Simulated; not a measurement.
# SiNH₅ (singlet): wB97M-V, B2PLYP, RKS PBE0 over a scan of the distance N1–H4 along a hydrogen transfer, cc-pVDZ

Aim: run SiNH₅ (singlet) with these functionals over a scan of the distance N1–H4 along a hydrogen transfer, and hold them against the top wave-function level at the same points.

Program: an electronic-structure code, Gaussian basis. Level of theory: cc-pVDZ, all electrons in the functionals, frozen cores in the correlation of double hybrids and RPA. These are calculated values, not measurements.

To be run: wB97M-V, B2PLYP, RKS PBE0, at 0.942 Å; 1.012 Å; 1.116 Å; 1.219 Å; 1.322 Å; 1.425 Å; 1.528 Å; 1.631 Å; 1.734 Å.

7 further runs of the same task are left out: 1 for a mislabelled method, 3 that didn't finish, 3 set aside as unsound or not needed.

## 1. What is computed

The geometry derives from fragments relaxed apart (PBE0/def2-TZVP) and kept rigid, so it is no stationary point. A hydrogen atom is moved between rigid fragments.

7 atoms, charge 0, spin multiplicity 1.

Atoms are counted from 1 here; the program's logs count them from 0.

Bond lengths: N1–H2 1.012 Å, N1–H3 1.012 Å, N1–H4 1.012 Å, Si5–H6 1.526 Å, Si5–H7 1.526 Å. Angles: H2–N1–H3 107.1°, H2–N1–H4 107.1°, H3–N1–H4 107.1°, H6–Si5–H7 91.2°.

No dispersion term is added; wB97M-V holds VV10 nonlocal correlation.

The geometry shown and the zero of energy belong to the point 1.012 Å. The yardstick, UCCSD(T), and other wave-function levels (R restricted, U unrestricted, valence and pair active spaces) come from earlier runs.

## 2. wB97M-V, 0.942 Å

File in.yaml:

```yaml
crystal:
  periodic: [false, false, false]
  atoms:
    - {symbol: N, position_ang: [-2.060729, 0.025300, -0.018825]}
    - {symbol: H, position_ang: [-2.358008, 0.993134, -0.018825]}
    - {symbol: H, position_ang: [-2.358008, -0.376999, 0.861435]}
    - {symbol: H, position_ang: [-1.118729, 0.025300, -0.018825]}
    - {symbol: Si, position_ang: [1.113271, 0.025300, -0.018825]}
    - {symbol: H, position_ang: [1.725452, -0.848984, 1.071187]}
    - {symbol: H, position_ang: [1.725452, -0.848984, -1.108837]}
basis:
  gaussian: {orbitals: cc-pVDZ}
magnetization: {spin_polarized: true, initial_magnetization: 0}
hamiltonian: {xc: {name: wB97M-V}}
output: {orbitals: {seedname: orbitals}}
```

The run is started by

```console
$ dft run in.yaml --threads 1 --pin off --events-out ev --progress --plain --max-ram 2393MiB
```

What it wrote (excerpt; [...] marks lines left out):

```text
Functional definition: wB97M-V
  name "wB97M-V"
  cite "Mardirossian & Head-Gordon, J. Chem. Phys. 144, 214110 (2016) doi:10.1063/1.4952647"
  cite "Becke, J. Chem. Phys. 107, 8554 (1997) doi:10.1063/1.475007"
  cite "Vydrov & Van Voorhis, J. Chem. Phys. 133, 244103 (2010) doi:10.1063/1.3521275"
  # Of w^i u^j: cxij and so on, Table III.
[...]
  gx(w, u) = 1 - cx + cx01*u + cx10*w
  gss(w, u) = css00 + css04*u^4 + css10*w + css20*w^2 + css43*w^4*u^3
  gos(w, u) = cos00 + cos10*w + (cos20 + cos21*u)*w^2 + (cos60 + cos61*u)*w^6
[...]
      + integral(e_c_pw_mod_opposite_spin*gos(b97_w_opposite, b97_u_opposite)) + vv10(b, c)
534 factors; integrals over basis functions are off by at most 1.3e-3 eV
193 factors; integrals over basis functions are off by at most 1.1e-5 eV
[...]
mean field -9444.69593640 eV, -347.0861738180 hartree, gradient 3.3e-5 eV, S^2 0.000000; 1 other end points of the search recorded, 0 dependent functions left out
reference -9444.69597473 eV, -347.0861752264 hartree; 13, 13 occupied and 44, 44 virtual orbitals, 534 factors
Total energy: -9444.69597473 eV, -347.0861752264 hartree
```

Run time: 4.4 s. Hardware: 1 thread of Intel Xeon 6975P-C, shared host.

From the report: ⟨S²⟩ of the determinant 0.000 (pure singlet: 0.00).

## 3. wB97M-V, 1.012 Å

File in.yaml:

```yaml
crystal:
  periodic: [false, false, false]
  atoms:
    - {symbol: N, position_ang: [-2.062236, 0.025300, -0.018825]}
    - {symbol: H, position_ang: [-2.359515, 0.993134, -0.018825]}
    - {symbol: H, position_ang: [-2.359515, -0.376999, 0.861435]}
    - {symbol: H, position_ang: [-1.049775, 0.025300, -0.018825]}
    - {symbol: Si, position_ang: [1.111764, 0.025300, -0.018825]}
    - {symbol: H, position_ang: [1.723945, -0.848984, 1.071187]}
    - {symbol: H, position_ang: [1.723945, -0.848984, -1.108837]}
basis:
  gaussian: {orbitals: cc-pVDZ}
magnetization: {spin_polarized: true, initial_magnetization: 0}
hamiltonian: {xc: {name: wB97M-V}}
output: {forces: true, orbitals: {seedname: orbitals}}
```

Launched as before.

What it wrote (excerpt; [...] marks lines left out):

```text
Functional definition: wB97M-V
  name "wB97M-V"
  cite "Mardirossian & Head-Gordon, J. Chem. Phys. 144, 214110 (2016) doi:10.1063/1.4952647"
  cite "Becke, J. Chem. Phys. 107, 8554 (1997) doi:10.1063/1.475007"
  cite "Vydrov & Van Voorhis, J. Chem. Phys. 133, 244103 (2010) doi:10.1063/1.3521275"
  # Of w^i u^j: cxij and so on, Table III.
[...]
  gx(w, u) = 1 - cx + cx01*u + cx10*w
[...]
Atom 3 at    -1.049775     0.025300    -0.018825 Å, force     0.082118     0.301543     0.078553 eV/Å
Atom 4 at     1.111764     0.025300    -0.018825 Å, force     0.708276     0.201662    -0.042048 eV/Å
Atom 5 at     1.723945    -0.848984     1.071187 Å, force    -0.045566    -0.097587     0.106329 eV/Å
Atom 6 at     1.723945    -0.848984    -1.108837 Å, force    -0.034044    -0.074475    -0.072691 eV/Å
Dipole moment:     0.091116     0.146076     0.245825 e Å
```

It took 4.8 s on 1 thread of Intel Xeon 6975P-C, shared host.

From the report: ⟨S²⟩ of the determinant 0.000 (pure singlet: 0.00).

## 4. wB97M-V, 1.116 Å

File in.yaml:

```yaml
crystal:
  periodic: [false, false, false]
  atoms:
    - {symbol: N, position_ang: [-2.064450, 0.025300, -0.018825]}
    - {symbol: H, position_ang: [-2.361730, 0.993134, -0.018825]}
    - {symbol: H, position_ang: [-2.361729, -0.376999, 0.861435]}
    - {symbol: H, position_ang: [-0.948450, 0.025300, -0.018825]}
    - {symbol: Si, position_ang: [1.109550, 0.025300, -0.018825]}
    - {symbol: H, position_ang: [1.721730, -0.848984, 1.071187]}
    - {symbol: H, position_ang: [1.721730, -0.848984, -1.108837]}
basis:
  gaussian: {orbitals: cc-pVDZ}
magnetization: {spin_polarized: true, initial_magnetization: 0}
hamiltonian: {xc: {name: wB97M-V}}
output: {orbitals: {seedname: orbitals}}
```

Same command.

What it wrote (excerpt; [...] marks lines left out):

```text
Functional definition: wB97M-V
  name "wB97M-V"
  cite "Mardirossian & Head-Gordon, J. Chem. Phys. 144, 214110 (2016) doi:10.1063/1.4952647"
  cite "Becke, J. Chem. Phys. 107, 8554 (1997) doi:10.1063/1.475007"
  cite "Vydrov & Van Voorhis, J. Chem. Phys. 133, 244103 (2010) doi:10.1063/1.3521275"
  # Of w^i u^j: cxij and so on, Table III.
[...]
  gx(w, u) = 1 - cx + cx01*u + cx10*w
[...]
536 factors; integrals over basis functions are off by at most 1.3e-3 eV
193 factors; integrals over basis functions are off by at most 1.1e-5 eV
[...]
mean field -9444.64904150 eV, -347.0844504621 hartree, gradient 2.7e-5 eV, S^2 0.000000; 1 other end points of the search recorded, 0 dependent functions left out
reference -9444.64907983 eV, -347.0844518706 hartree; 13, 13 occupied and 44, 44 virtual orbitals, 536 factors
Total energy: -9444.64907983 eV, -347.0844518706 hartree
```

Wall time 4.5 s (1 thread of Intel Xeon 6975P-C, shared host).

From the report: ⟨S²⟩ of the determinant 0.000 (pure singlet: 0.00).

From 1.012 Å: +0.184 eV.

## 5. wB97M-V, 1.219 Å

File in.yaml:

```yaml
crystal:
  periodic: [false, false, false]
  atoms:
    - {symbol: N, position_ang: [-2.066653, 0.025300, -0.018825]}
    - {symbol: H, position_ang: [-2.363932, 0.993134, -0.018825]}
    - {symbol: H, position_ang: [-2.363932, -0.376999, 0.861435]}
    - {symbol: H, position_ang: [-0.847653, 0.025300, -0.018825]}
    - {symbol: Si, position_ang: [1.107347, 0.025300, -0.018825]}
    - {symbol: H, position_ang: [1.719528, -0.848984, 1.071187]}
    - {symbol: H, position_ang: [1.719528, -0.848984, -1.108837]}
basis:
  gaussian: {orbitals: cc-pVDZ}
magnetization: {spin_polarized: true, initial_magnetization: 0}
hamiltonian: {xc: {name: wB97M-V}}
output: {forces: true, orbitals: {seedname: orbitals}}
```

Same command.

What it wrote:

```text
Functional definition: wB97M-V
  name "wB97M-V"
  cite "Mardirossian & Head-Gordon, J. Chem. Phys. 144, 214110 (2016) doi:10.1063/1.4952647"
  cite "Becke, J. Chem. Phys. 107, 8554 (1997) doi:10.1063/1.475007"
  cite "Vydrov & Van Voorhis, J. Chem. Phys. 133, 244103 (2010) doi:10.1063/1.3521275"
  # Of w^i u^j: cxij and so on, Table III.
  parameter omega = 0.3/bohr
  parameter cx = 0.15
  parameter cx01 = 1.007
  parameter cx10 = 0.259
  parameter css00 = 0.443
  parameter css04 = -1.437
  parameter css10 = -4.535
  parameter css20 = -3.390
  parameter css43 = 4.278
  parameter cos00 = 1.000
  parameter cos10 = 1.358
  parameter cos20 = 2.924
  parameter cos21 = -8.812
  parameter cos60 = -1.390
  parameter cos61 = 9.142
  parameter b = 6.0
  parameter c = 0.01
  gx(w, u) = 1 - cx + cx01*u + cx10*w
  gss(w, u) = css00 + css04*u^4 + css10*w + css20*w^2 + css43*w^4*u^3
  gos(w, u) = cos00 + cos10*w + (cos20 + cos21*u)*w^2 + (cos60 + cos61*u)*w^6
  exchange = spin_sum(e_x_unif_sr(omega)*gx(b97_w, b97_u_x)) + cx*exact_x_sr(omega) + exact_x_lr(omega)
  correlation = spin_sum(e_c_pw_mod_same_spin*gss(b97_w, b97_u_same))
      + integral(e_c_pw_mod_opposite_spin*gos(b97_w_opposite, b97_u_opposite)) + vv10(b, c)
537 factors; integrals over basis functions are off by at most 1.3e-3 eV
193 factors; integrals over basis functions are off by at most 1.1e-5 eV
mean field evaluation 1: about -9440.2083 eV, gradient 2.9e1 eV
mean field evaluation 2: about -9439.1804 eV, gradient 3.3e1 eV
mean field evaluation 4: about -9444.1539 eV, gradient 5.4e-1 eV
mean field evaluation 8: about -9444.2313 eV, gradient 1.1e-1 eV
mean field evaluation 16: about -9444.2321 eV, gradient 2.1e-4 eV
mean field -9444.23206057 eV, -347.0691266956 hartree, gradient 4.0e-5 eV, S^2 0.000000; 1 other end points of the search recorded, 0 dependent functions left out
the calculation of the forces begins
reference -9444.23209890 eV, -347.0691281043 hartree; 13, 13 occupied and 44, 44 virtual orbitals, 537 factors
Total energy: -9444.23209890 eV, -347.0691281043 hartree
Atom 0 at    -2.066653     0.025300    -0.018825 Å, force     3.454290    -1.012009    -0.953038 eV/Å
Atom 1 at    -2.363932     0.993134    -0.018825 Å, force     0.336928     0.555609     0.183017 eV/Å
Atom 2 at    -2.363932    -0.376999     0.861435 Å, force     0.114967    -0.068615     0.529108 eV/Å
Atom 3 at    -0.847653     0.025300    -0.018825 Å, force    -4.635318     0.507679     0.245093 eV/Å
Atom 4 at     1.107347     0.025300    -0.018825 Å, force     0.932779     0.133698    -0.038615 eV/Å
Atom 5 at     1.719528    -0.848984     1.071187 Å, force    -0.104724    -0.060680     0.113728 eV/Å
Atom 6 at     1.719528    -0.848984    -1.108837 Å, force    -0.098922    -0.055683    -0.079293 eV/Å
Dipole moment:     0.089097     0.153283     0.247444 e Å
```

Wall time 5.5 s (1 thread of Intel Xeon 6975P-C, shared host).

From the report: ⟨S²⟩ of the determinant 0.000 (pure singlet: 0.00).

From 1.012 Å: +0.601 eV.

## 6. wB97M-V, 1.322 Å

File in.yaml:

```yaml
crystal:
  periodic: [false, false, false]
  atoms:
    - {symbol: N, position_ang: [-2.068855, 0.025300, -0.018825]}
    - {symbol: H, position_ang: [-2.366135, 0.993134, -0.018825]}
    - {symbol: H, position_ang: [-2.366134, -0.376999, 0.861435]}
    - {symbol: H, position_ang: [-0.746855, 0.025300, -0.018825]}
    - {symbol: Si, position_ang: [1.105145, 0.025300, -0.018825]}
    - {symbol: H, position_ang: [1.717325, -0.848984, 1.071187]}
    - {symbol: H, position_ang: [1.717325, -0.848984, -1.108837]}
basis:
  gaussian: {orbitals: cc-pVDZ}
magnetization: {spin_polarized: true, initial_magnetization: 0}
hamiltonian: {xc: {name: wB97M-V}}
output: {orbitals: {seedname: orbitals}}
```

The command is unchanged.

What it wrote (excerpt; [...] marks lines left out):

```text
Functional definition: wB97M-V
  name "wB97M-V"
  cite "Mardirossian & Head-Gordon, J. Chem. Phys. 144, 214110 (2016) doi:10.1063/1.4952647"
  cite "Becke, J. Chem. Phys. 107, 8554 (1997) doi:10.1063/1.475007"
  cite "Vydrov & Van Voorhis, J. Chem. Phys. 133, 244103 (2010) doi:10.1063/1.3521275"
  # Of w^i u^j: cxij and so on, Table III.
[...]
  gx(w, u) = 1 - cx + cx01*u + cx10*w
[...]
537 factors; integrals over basis functions are off by at most 1.4e-3 eV
193 factors; integrals over basis functions are off by at most 1.1e-5 eV
[...]
mean field -9443.73050516 eV, -347.0506948742 hartree, gradient 1.7e-5 eV, S^2 0.000000; 1 other end points of the search recorded, 0 dependent functions left out
reference -9443.73054349 eV, -347.0506962826 hartree; 13, 13 occupied and 44, 44 virtual orbitals, 537 factors
Total energy: -9443.73054349 eV, -347.0506962826 hartree
```

Wall time 6 s (1 thread of Intel Xeon 6975P-C, shared host).

From the report: ⟨S²⟩ of the determinant 0.000 (pure singlet: 0.00).

From 1.012 Å: +1.103 eV.

## 7. wB97M-V, 1.425 Å

File in.yaml:

```yaml
crystal:
  periodic: [false, false, false]
  atoms:
    - {symbol: N, position_ang: [-2.071058, 0.025300, -0.018825]}
    - {symbol: H, position_ang: [-2.368338, 0.993134, -0.018825]}
    - {symbol: H, position_ang: [-2.368337, -0.376999, 0.861435]}
    - {symbol: H, position_ang: [-0.646058, 0.025300, -0.018825]}
    - {symbol: Si, position_ang: [1.102942, 0.025300, -0.018825]}
    - {symbol: H, position_ang: [1.715122, -0.848984, 1.071187]}
    - {symbol: H, position_ang: [1.715122, -0.848984, -1.108837]}
basis:
  gaussian: {orbitals: cc-pVDZ}
magnetization: {spin_polarized: true, initial_magnetization: 0}
hamiltonian: {xc: {name: wB97M-V}}
output: {orbitals: {seedname: orbitals}}
```

The command is unchanged.

What it wrote (excerpt; [...] marks lines left out):

```text
Functional definition: wB97M-V
  name "wB97M-V"
  cite "Mardirossian & Head-Gordon, J. Chem. Phys. 144, 214110 (2016) doi:10.1063/1.4952647"
  cite "Becke, J. Chem. Phys. 107, 8554 (1997) doi:10.1063/1.475007"
  cite "Vydrov & Van Voorhis, J. Chem. Phys. 133, 244103 (2010) doi:10.1063/1.3521275"
  # Of w^i u^j: cxij and so on, Table III.
[...]
  gx(w, u) = 1 - cx + cx01*u + cx10*w
[...]
536 factors; integrals over basis functions are off by at most 1.4e-3 eV
193 factors; integrals over basis functions are off by at most 1.1e-5 eV
[...]
mean field -9443.24887653 eV, -347.0329953485 hartree, gradient 1.1e-5 eV, S^2 0.290561; 3 other end points of the search recorded, 0 dependent functions left out
reference -9443.24891463 eV, -347.0329967488 hartree; 13, 13 occupied and 44, 44 virtual orbitals, 536 factors
Total energy: -9443.24891463 eV, -347.0329967488 hartree
```

It took 8.5 s on 1 thread of Intel Xeon 6975P-C, shared host.

From the report: ⟨S²⟩ of the determinant 0.291 (pure singlet: 0.00).

From 1.012 Å: +1.584 eV.

## 8. wB97M-V, 1.528 Å

File in.yaml:

```yaml
crystal:
  periodic: [false, false, false]
  atoms:
    - {symbol: N, position_ang: [-2.073261, 0.025300, -0.018825]}
    - {symbol: H, position_ang: [-2.370540, 0.993134, -0.018825]}
    - {symbol: H, position_ang: [-2.370540, -0.376999, 0.861435]}
    - {symbol: H, position_ang: [-0.545261, 0.025300, -0.018825]}
    - {symbol: Si, position_ang: [1.100739, 0.025300, -0.018825]}
    - {symbol: H, position_ang: [1.712920, -0.848984, 1.071187]}
    - {symbol: H, position_ang: [1.712920, -0.848984, -1.108837]}
basis:
  gaussian: {orbitals: cc-pVDZ}
magnetization: {spin_polarized: true, initial_magnetization: 0}
hamiltonian: {xc: {name: wB97M-V}}
output: {forces: true, orbitals: {seedname: orbitals}}
```

Launched as before.

What it wrote:

```text
Functional definition: wB97M-V
  name "wB97M-V"
  cite "Mardirossian & Head-Gordon, J. Chem. Phys. 144, 214110 (2016) doi:10.1063/1.4952647"
  cite "Becke, J. Chem. Phys. 107, 8554 (1997) doi:10.1063/1.475007"
  cite "Vydrov & Van Voorhis, J. Chem. Phys. 133, 244103 (2010) doi:10.1063/1.3521275"
  # Of w^i u^j: cxij and so on, Table III.
  parameter omega = 0.3/bohr
  parameter cx = 0.15
  parameter cx01 = 1.007
  parameter cx10 = 0.259
  parameter css00 = 0.443
  parameter css04 = -1.437
  parameter css10 = -4.535
  parameter css20 = -3.390
  parameter css43 = 4.278
  parameter cos00 = 1.000
  parameter cos10 = 1.358
  parameter cos20 = 2.924
  parameter cos21 = -8.812
  parameter cos60 = -1.390
  parameter cos61 = 9.142
  parameter b = 6.0
  parameter c = 0.01
  gx(w, u) = 1 - cx + cx01*u + cx10*w
  gss(w, u) = css00 + css04*u^4 + css10*w + css20*w^2 + css43*w^4*u^3
  gos(w, u) = cos00 + cos10*w + (cos20 + cos21*u)*w^2 + (cos60 + cos61*u)*w^6
  exchange = spin_sum(e_x_unif_sr(omega)*gx(b97_w, b97_u_x)) + cx*exact_x_sr(omega) + exact_x_lr(omega)
  correlation = spin_sum(e_c_pw_mod_same_spin*gss(b97_w, b97_u_same))
      + integral(e_c_pw_mod_opposite_spin*gos(b97_w_opposite, b97_u_opposite)) + vv10(b, c)
538 factors; integrals over basis functions are off by at most 1.4e-3 eV
193 factors; integrals over basis functions are off by at most 1.1e-5 eV
mean field evaluation 1: about -9435.8606 eV, gradient 3.6e1 eV
mean field evaluation 2: about -9403.4932 eV, gradient 7.3e1 eV
mean field evaluation 4: about -9442.5568 eV, gradient 3.1e0 eV
mean field evaluation 8: about -9442.7535 eV, gradient 2.9e-1 eV
mean field evaluation 16: about -9442.7547 eV, gradient 2.8e-4 eV
mean field evaluation 32: about -9441.2544 eV, gradient 1.4e1 eV
mean field -9442.99130587 eV, -347.0235298014 hartree, gradient 3.9e-5 eV, S^2 0.689141; 3 other end points of the search recorded, 0 dependent functions left out
the calculation of the forces begins
reference -9442.99134374 eV, -347.0235311930 hartree; 13, 13 occupied and 44, 44 virtual orbitals, 538 factors
Total energy: -9442.99134374 eV, -347.0235311930 hartree
Atom 0 at    -2.073261     0.025300    -0.018825 Å, force     1.172327    -1.177228    -1.431575 eV/Å
Atom 1 at    -2.370540     0.993134    -0.018825 Å, force     0.184427     0.847321     0.370902 eV/Å
Atom 2 at    -2.370540    -0.376999     0.861435 Å, force     0.042133    -0.038073     0.860347 eV/Å
Atom 3 at    -0.545261     0.025300    -0.018825 Å, force    -1.464149     0.386846     0.126313 eV/Å
Atom 4 at     1.100739     0.025300    -0.018825 Å, force     0.710822    -0.729928     0.047508 eV/Å
Atom 5 at     1.712920    -0.848984     1.071187 Å, force    -0.303956     0.366171     0.215352 eV/Å
Atom 6 at     1.712920    -0.848984    -1.108837 Å, force    -0.341604     0.344891    -0.188847 eV/Å
Dipole moment:    -0.128319     0.223487     0.244089 e Å
```

Wall time 10 s (1 thread of Intel Xeon 6975P-C, shared host).

From the report: ⟨S²⟩ of the determinant 0.689 (pure singlet: 0.00). The determinant is far from a pure spin state, so its energy mixes those of several spin states (harmless only where they are near-degenerate, as at dissociation).

From 1.012 Å: +1.842 eV.

## 9. wB97M-V, 1.631 Å

File in.yaml:

```yaml
crystal:
  periodic: [false, false, false]
  atoms:
    - {symbol: N, position_ang: [-2.075463, 0.025300, -0.018825]}
    - {symbol: H, position_ang: [-2.372743, 0.993134, -0.018825]}
    - {symbol: H, position_ang: [-2.372742, -0.376999, 0.861435]}
    - {symbol: H, position_ang: [-0.444463, 0.025300, -0.018825]}
    - {symbol: Si, position_ang: [1.098537, 0.025300, -0.018825]}
    - {symbol: H, position_ang: [1.710717, -0.848984, 1.071187]}
    - {symbol: H, position_ang: [1.710717, -0.848984, -1.108837]}
basis:
  gaussian: {orbitals: cc-pVDZ}
magnetization: {spin_polarized: true, initial_magnetization: 0}
hamiltonian: {xc: {name: wB97M-V}}
output: {forces: true, orbitals: {seedname: orbitals}}
```

The command is unchanged.

What it wrote:

```text
Functional definition: wB97M-V
  name "wB97M-V"
  cite "Mardirossian & Head-Gordon, J. Chem. Phys. 144, 214110 (2016) doi:10.1063/1.4952647"
  cite "Becke, J. Chem. Phys. 107, 8554 (1997) doi:10.1063/1.475007"
  cite "Vydrov & Van Voorhis, J. Chem. Phys. 133, 244103 (2010) doi:10.1063/1.3521275"
  # Of w^i u^j: cxij and so on, Table III.
  parameter omega = 0.3/bohr
  parameter cx = 0.15
  parameter cx01 = 1.007
  parameter cx10 = 0.259
  parameter css00 = 0.443
  parameter css04 = -1.437
  parameter css10 = -4.535
  parameter css20 = -3.390
  parameter css43 = 4.278
  parameter cos00 = 1.000
  parameter cos10 = 1.358
  parameter cos20 = 2.924
  parameter cos21 = -8.812
  parameter cos60 = -1.390
  parameter cos61 = 9.142
  parameter b = 6.0
  parameter c = 0.01
  gx(w, u) = 1 - cx + cx01*u + cx10*w
  gss(w, u) = css00 + css04*u^4 + css10*w + css20*w^2 + css43*w^4*u^3
  gos(w, u) = cos00 + cos10*w + (cos20 + cos21*u)*w^2 + (cos60 + cos61*u)*w^6
  exchange = spin_sum(e_x_unif_sr(omega)*gx(b97_w, b97_u_x)) + cx*exact_x_sr(omega) + exact_x_lr(omega)
  correlation = spin_sum(e_c_pw_mod_same_spin*gss(b97_w, b97_u_same))
      + integral(e_c_pw_mod_opposite_spin*gos(b97_w_opposite, b97_u_opposite)) + vv10(b, c)
537 factors; integrals over basis functions are off by at most 1.3e-3 eV
193 factors; integrals over basis functions are off by at most 1.1e-5 eV
mean field evaluation 1: about -9434.3499 eV, gradient 3.7e1 eV
mean field evaluation 2: about -9397.1937 eV, gradient 7.8e1 eV
mean field evaluation 4: about -9442.0112 eV, gradient 5.5e0 eV
mean field evaluation 8: about -9442.3075 eV, gradient 3.3e-1 eV
mean field evaluation 16: about -9442.3089 eV, gradient 2.4e-4 eV
mean field evaluation 32: about -9442.7838 eV, gradient 8.5e-1 eV
mean field -9442.89232115 eV, -347.0198921798 hartree, gradient 1.8e-5 eV, S^2 0.854812; 3 other end points of the search recorded, 0 dependent functions left out
the calculation of the forces begins
reference -9442.89235891 eV, -347.0198935676 hartree; 13, 13 occupied and 44, 44 virtual orbitals, 537 factors
Total energy: -9442.89235891 eV, -347.0198935676 hartree
Atom 0 at    -2.075463     0.025300    -0.018825 Å, force     0.284647    -1.098013    -1.446380 eV/Å
Atom 1 at    -2.372743     0.993134    -0.018825 Å, force     0.016438     0.879543     0.395485 eV/Å
Atom 2 at    -2.372742    -0.376999     0.861435 Å, force    -0.076962    -0.030036     0.911769 eV/Å
Atom 3 at    -0.444463     0.025300    -0.018825 Å, force    -0.735709     0.289354     0.058007 eV/Å
Atom 4 at     1.098537     0.025300    -0.018825 Å, force     1.240327    -1.011565     0.054748 eV/Å
Atom 5 at     1.710717    -0.848984     1.071187 Å, force    -0.342649     0.494232     0.244500 eV/Å
Atom 6 at     1.710717    -0.848984    -1.108837 Å, force    -0.386092     0.476485    -0.218129 eV/Å
Dipole moment:    -0.231582     0.245944     0.243479 e Å
```

It took 9.5 s on 1 thread of Intel Xeon 6975P-C, shared host.

From the report: ⟨S²⟩ of the determinant 0.855 (pure singlet: 0.00). The determinant is far from a pure spin state, so its energy mixes those of several spin states (harmless only where they are near-degenerate, as at dissociation).

From 1.012 Å: +1.941 eV.

[end of part 1 of 3]
